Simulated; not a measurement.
We consider PtS (P4₂/mmc, No. 131), described by LDA (plane waves, PAW).

Settings: plane-wave cutoff 520 eV, 10×10×6 k mesh (along the axes of the cell as run), Fermi–Dirac smearing 0.01 eV, scalar-relativistic PAW data made under PBE.

Cell (measured lattice):

```
CELL_PARAMETERS angstrom
      3.47000     0.00000     0.00000
      0.00000     3.47000     0.00000
      0.00000     0.00000     6.10000
ATOMIC_POSITIONS crystal
  Pt 0.00000 0.50000 0.00000
  Pt 0.50000 0.00000 0.50000
  S  0.00000 0.00000 0.25000
  S  0.00000 0.00000 0.75000
```

Q: What does this level give for the band gap and direct gap at Γ?

A: 
- band gap = 0.44 eV
- direct gap at Γ = 4.97 eV

Measured, for comparison: band gap 0.8 eV (room temperature, not corrected to a static lattice; as tabulated in Setten et al. (2017), arXiv:1709.07349).

Note: cell and atoms aren't relaxed at this level (pressure -3.7 GPa).

Spin–orbit coupling is not included.

Static lattice: no zero-point or thermal effects.

Cost on a shared machine: very roughly 18 core-seconds.
